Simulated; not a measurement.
Q: HfS$_{2}$ (CdI2 type, space group No. 164) is relaxed with r²SCAN in a plane-wave PAW code. What lattice parameters of the conventional cell result?

A: a = 3.648 Å, c = 6.130 Å.

Q: Give the free coordinates with the occupied sites.

A: In one choice of origin and axes:

| atom | site | symmetry | x | y | z |
|---|---|---|---|---|---|
| Hf | 1a | -3m. | 0.0000 | 0.0000 | 0.0000 |
| S | 2d | 3m. | 0.3333 | 0.6667 | 0.2337 |

Q: Is it a metal or does it have a gap at this level?

A: A gap of 1.55 eV, indirect.

Measured, for comparison: gap (eV) 1.80 [fundamental, indirect; temperature not stated; as given in Miłosz Rybak, Tomasz Woźniak, Magdalena Birowska et al., Nanomaterials (2022), arXiv:2210.12074] against 1.55 (no spin–orbit coupling); a (Å) 3.635 [temperature not stated; as given in Torbjörn Björkman, The Journal of Chemical Physics (2014), arXiv:1406.2436] against 3.648; c (Å) 5.830 [temperature not stated; as given in Torbjörn Björkman, The Journal of Chemical Physics (2014), arXiv:1406.2436] against 6.130. The calculation is for a static lattice.

Space group P-3m1 (CdI2 type). The r²SCAN relaxation kept the symmetry of its start. The run is not spin-polarised. A crystal of weakly bound layers computed without a dispersion correction: the cell and the soft elastic constants depend strongly on that. Spin–orbit coupling is left out wherever it is not named.

Potentials: the later of the program's two PAW sets.
